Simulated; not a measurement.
# AlSiH₅ (singlet): correlated methods under varied settings at distance Al1–H4 along a hydrogen transfer = 2.098 Å

Aim: run AlSiH₅ (singlet) at one geometry under a spread of methods and options, and see what each costs and gives.

The runs use an electronic-structure code, Gaussian basis; the settings change from run to run.

7 further runs of the same task are left out: 1 for a known fault of the program, 6 that didn't finish.

**1. The system**

The geometry derives from fragments relaxed apart (PBE0/def2-TZVP) and kept rigid, so it is no stationary point. A hydrogen atom is moved between rigid fragments.

7 atoms, charge 0, spin multiplicity 1.

Atoms are counted from 1 here; the program's logs count them from 0.

Bond lengths: Al1–H2 1.586 Å, Al1–H3 1.586 Å, Si5–H6 1.526 Å, Si5–H7 1.526 Å. Angles: H2–Al1–H3 120.0°, H6–Si5–H7 91.2°.

As a file:

```tsv
atom	x (Å)	y (Å)	z (Å)
Al1	-1.9933	0.0293	0.0000
H2	-2.7862	1.4027	0.0000
H3	-2.7862	-1.3441	0.0000
H4	0.1047	0.0293	0.0000
Si5	1.9287	0.0293	0.0000
H6	2.5409	-0.8450	1.0900
H7	2.5409	-0.8450	-1.0900
```

**2. HF/6-31G**

The input, in.yaml:

```yaml
crystal:
  periodic: [false, false, false]
  atoms:
    - {symbol: Al, position_ang: [-1.993253, 0.029322, 0.000000]}
    - {symbol: H, position_ang: [-2.786176, 1.402706, 0.000000]}
    - {symbol: H, position_ang: [-2.786177, -1.344062, 0.000000]}
    - {symbol: H, position_ang: [0.104747, 0.029322, 0.000000]}
    - {symbol: Si, position_ang: [1.928747, 0.029322, 0.000000]}
    - {symbol: H, position_ang: [2.540928, -0.844962, 1.090012]}
    - {symbol: H, position_ang: [2.540928, -0.844962, -1.090012]}
basis:
  gaussian: {orbitals: 6-31G}
magnetization: {spin_polarized: false}
hamiltonian: {xc: hf}
output: {forces: true, orbitals: {seedname: orbitals}}
```

Run with:

```console
dft run in.yaml --threads 1 --pin off --events-out ev --progress --plain --max-ram 2393MiB
```

Log:

```text
Functional definition: HF
  name "HF"
  cite "Fock, Z. Phys. 61, 126 (1930) doi:10.1007/BF01340294"
  parent pbe
  exchange = exact_x
  correlation = 0
438 factors; integrals over basis functions are off by at most 1.8e-4 eV
mean field evaluation 1: about -14516.8240 eV, gradient 1.1e1 eV
mean field evaluation 2: about -14516.8268 eV, gradient 1.1e1 eV
mean field evaluation 4: about -14517.8543 eV, gradient 1.1e0 eV
mean field evaluation 8: about -14517.8690 eV, gradient 1.4e-3 eV
mean field -14517.86896509 eV, -533.5218439020 hartree, gradient 2.1e-5 eV, S^2 0.000000; 0 other end points of the search recorded, 0 dependent functions left out
the calculation of the forces begins
reference -14517.86896509 eV, -533.5218439020 hartree; 16, 16 occupied and 20, 20 virtual orbitals, 438 factors
Total energy: -14517.86896509 eV, -533.5218439020 hartree
Atom 0 at    -1.993253     0.029322     0.000000 Å, force     1.661555    -0.248680    -0.000000 eV/Å
Atom 1 at    -2.786176     1.402706     0.000000 Å, force     0.227959     0.204221     0.000000 eV/Å
Atom 2 at    -2.786177    -1.344062     0.000000 Å, force     0.116564    -0.183979    -0.000000 eV/Å
Atom 3 at     0.104747     0.029322     0.000000 Å, force    -2.160855    -0.346675     0.000000 eV/Å
Atom 4 at     1.928747     0.029322     0.000000 Å, force     1.272116     1.199704    -0.000000 eV/Å
Atom 5 at     2.540928    -0.844962     1.090012 Å, force    -0.558669    -0.312295     0.405678 eV/Å
Atom 6 at     2.540928    -0.844962    -1.090012 Å, force    -0.558669    -0.312295    -0.405678 eV/Å
Dipole moment:    -0.813424    -0.090623     0.000000 e Å
```

Run time: 0.33 s. Hardware: 1 thread of AMD EPYC 9B14, shared host.

**3. MP2 on RHF/cc-pVDZ**

in.yaml, as its differences from that of step 2:

```diff
@@ -11,5 +11,6 @@
 basis:
-  gaussian: {orbitals: 6-31G}
+  gaussian: {orbitals: cc-pVDZ, point_charges: [{charge: -1.00, position_ang: [7.096, 0.179, -0.408]}]}
 magnetization: {spin_polarized: false}
-hamiltonian: {xc: hf}
-output: {forces: true, orbitals: {seedname: orbitals}}
+correlation: {method: mp2, electrons: outside_noble_gas}
+accuracy: high
+output: {forces: true}
```

Same command.

Log, cut to the lines that bear on the results:

```text
Functional definition: HF
  name "HF"
  cite "Fock, Z. Phys. 61, 126 (1930) doi:10.1007/BF01340294"
  parent pbe
[...]
1330 factors; integrals over basis functions are off by at most 3.8e-9 eV
[...]
mean field -14520.14135023 eV, -533.6053525158 hartree, gradient 1.3e-8 eV, S^2 0.000000; 0 other end points of the search recorded, 0 dependent functions left out; unrestricted orbitals would lower it
[...]
10 core orbitals not correlated: weight in the atoms' cores, before any rotation towards them, 1.000 or more for the frozen orbitals, at most 0.000 for the correlated occupied ones
reference -14520.14135023 eV, -533.6053525158 hartree; 6, 6 occupied and 45, 45 virtual orbitals, 1330 factors
second order -4.91301506 eV of doubles, -0.00000000 eV of singles
[...]
Total energy: -14525.05436530 eV, -533.7859024891 hartree
Atom 0 at    -1.993253     0.029322     0.000000 Å, force     1.631655    -0.392696    -0.005303 eV/Å
Atom 1 at    -2.786176     1.402706     0.000000 Å, force     0.088563     0.075957     0.001208 eV/Å
Atom 2 at    -2.786177    -1.344062     0.000000 Å, force    -0.092464    -0.023316     0.001198 eV/Å
Atom 3 at     0.104747     0.029322     0.000000 Å, force    -1.336845     0.056959     0.006064 eV/Å
Atom 4 at     1.928747     0.029322     0.000000 Å, force     0.854785     0.326587    -0.031771 eV/Å
Atom 5 at     2.540928    -0.844962     1.090012 Å, force    -0.549479    -0.035699     0.173390 eV/Å
Atom 6 at     2.540928    -0.844962    -1.090012 Å, force    -0.568127    -0.020982    -0.148272 eV/Å
Dipole moment:    -0.119186     0.048535    -0.014949 e Å
```

It took 2 s on 1 thread of AMD EPYC 9B14, shared host.

**4. BCCD(T) on RHF/cc-pVDZ**

in.yaml, as its differences from that of step 3:

```diff
@@ -11,6 +11,4 @@
 basis:
-  gaussian: {orbitals: cc-pVDZ, point_charges: [{charge: -1.00, position_ang: [7.096, 0.179, -0.408]}]}
+  gaussian: {orbitals: cc-pVDZ}
 magnetization: {spin_polarized: false}
-correlation: {method: mp2, electrons: outside_noble_gas}
-accuracy: high
-output: {forces: true}
+correlation: {method: bccd_t, electrons: outside_noble_gas, diis_vectors: 4}
```

Same command.

Log, cut to the lines that bear on the results:

```text
Functional definition: HF
  name "HF"
  cite "Fock, Z. Phys. 61, 126 (1930) doi:10.1007/BF01340294"
  parent pbe
[...]
581 factors; integrals over basis functions are off by at most 1.6e-3 eV
[...]
mean field -14520.24670981 eV, -533.6092244087 hartree, gradient 2.6e-6 eV, S^2 0.000000; 2 other end points of the search recorded, 0 dependent functions left out; unrestricted orbitals would lower it
10 core orbitals not correlated: weight in the atoms' cores, before any rotation towards them, 1.000 or more for the frozen orbitals, at most 0.000 for the correlated occupied ones
reference -14520.24670981 eV, -533.6092244087 hartree; 6, 6 occupied and 45, 45 virtual orbitals, 581 factors
second order -4.87600103 eV of doubles, -0.00000000 eV of singles
cycle   1  -5.84354513 eV  change   -9.7e-1 eV  update   8.9e-2
[...]
cycle  15  -6.25517626 eV  change   -2.6e-6 eV  update   3.5e-6
perturbative correction -0.18493446 eV, -0.0067962160 hartree
Total energy: -14526.68682052 eV, -533.8458941122 hartree
```

It took 1.2 s on 1 thread of AMD EPYC 9B14, shared host.

From the report: correlation -6.4401 eV; largest double amplitude 0.15.

**5. BCCD(T)/6-31G**

in.yaml, as its differences from that of step 4:

```diff
@@ -11,4 +11,7 @@
 basis:
-  gaussian: {orbitals: cc-pVDZ}
+  gaussian: {orbitals: 6-31G}
 magnetization: {spin_polarized: false}
-correlation: {method: bccd_t, electrons: outside_noble_gas, diis_vectors: 4}
+hamiltonian: {xc: {name: r2SCAN}}
+correlation: {method: bccd_t, electrons: valence, diis_vectors: 1}
+scf: {omitted_lower_state_checks: [cluster_reference]}
+output: {forces: true}
```

Launched as before.

Log, cut to the lines that bear on the results:

```text
Functional definition: r2SCAN
  name "r2SCAN"
  cite "Furness, Kaplan, Ning, Perdew & Sun, J. Phys. Chem. Lett. 11, 8208 (2020) doi:10.1021/acs.jpclett.0c02405"
  cite "Furness, Kaplan, Ning, Perdew & Sun, J. Phys. Chem. Lett. 11, 9248 (2020) doi:10.1021/acs.jpclett.0c03077"
  parent r2scan
[...]
438 factors; integrals over basis functions are off by at most 1.8e-4 eV
[...]
mean field -14548.56471901 eV, -534.6498920521 hartree, gradient 1.3e-6 eV, S^2 0.000000; 2 other end points of the search recorded, 0 dependent functions left out; unrestricted orbitals would lower it
10 core orbitals not correlated: weight in the atoms' cores, before any rotation towards them, 1.000 or more for the frozen orbitals, at most 0.000 for the correlated occupied ones
reference -14517.41823978 eV, -533.5052800523 hartree; 6, 6 occupied and 20, 20 virtual orbitals, 438 factors
[...]
cycle   1  -3.75891942 eV  change   -5.5e-1 eV  update   7.9e-2
[...]
cycle  24  -4.10985433 eV  change   -3.6e-6 eV  update   4.8e-6
perturbative correction -0.09017377 eV, -0.0033138251 hartree
[...]
Total energy: -14521.61826788 eV, -533.6596282382 hartree
Atom 0 at    -1.993253     0.029322     0.000000 Å, force     1.446941    -0.300129     0.000000 eV/Å
Atom 1 at    -2.786176     1.402706     0.000000 Å, force    -0.091852     0.533912    -0.000000 eV/Å
Atom 2 at    -2.786177    -1.344062     0.000000 Å, force    -0.223261    -0.497125    -0.000000 eV/Å
Atom 3 at     0.104747     0.029322     0.000000 Å, force    -0.822001    -0.059699     0.000000 eV/Å
Atom 4 at     1.928747     0.029322     0.000000 Å, force     0.171560     1.158097     0.000000 eV/Å
Atom 5 at     2.540928    -0.844962     1.090012 Å, force    -0.240694    -0.417528     0.657876 eV/Å
Atom 6 at     2.540928    -0.844962    -1.090012 Å, force    -0.240694    -0.417528    -0.657876 eV/Å
Dipole moment:    -0.511399    -0.028338    -0.000000 e Å
Checks for a lower state left out: cluster_reference
```

Run time: 3.4 s. Hardware: 1 thread of AMD EPYC 9B14, shared host.

From the report: correlation -4.2000 eV; largest double amplitude 0.18.

**6. All runs side by side**

Where basis and cores are those of an earlier RCCSDT(Q)/cc-pVDZ run (-14526.7469 eV), and the state is the same kind, the miss against it is given.

```tsv
level	correlated	functions	energy (eV)	from RCCSDT(Q) (meV)	time
HF/6-31G		36	-14517.8690		0.33 s
MP2 on RHF/cc-pVDZ (beside a point charge)	outside noble gas	61	-14525.0544		2 s
BCCD(T) on RHF/cc-pVDZ	outside noble gas	61	-14526.6868	60.0	1.2 s
BCCD(T)/6-31G (on r2SCAN orbitals)	valence	36	-14521.6183		3.4 s
```

**7. Results**

| quantity | value |
| --- | --- |
| runs | 4 |
| quickest | HF/6-31G, 0.33 s |
| slowest | BCCD(T)/6-31G (on r2SCAN orbitals), 3.4 s |

Total energies in different bases, with other cores or another treatment of relativity can't be set against each other. BCCD(T)/6-31G (on r2SCAN orbitals) took 10 times as long as HF/6-31G; the jobs differ in more than the method.
